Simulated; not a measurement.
According to r²SCAN+D4 in a plane-wave PAW code, Hf in the hcp (Mg type) structure (P6_3/mmc) relaxes to a = 3.194 Å, c = 5.039 Å. Hf has 12 nearest neighbours from 3.12 Å (anticuboctahedral).

Electronic character: metallic (no gap).

Measured, for comparison: V (Å³/atom) 22.30 [static lattice; 0 K; as given in K. Lejaeghere, V. Van Speybroeck, G. Van Oost et al., Critical reviews in solid state and materials sciences (2013), arXiv:1204.2733] against 22.26. The calculation is for a static lattice.

Symmetry was held in the r²SCAN+D4 relaxation. The run is not spin-polarised. The pairwise dispersion correction was not fitted to metals. Axis ratios of metals converge slowly with the k-mesh, so a and c are less sure than the volume. Spin–orbit coupling is left out wherever it is not named.

Potentials: the later of the program's two PAW sets.
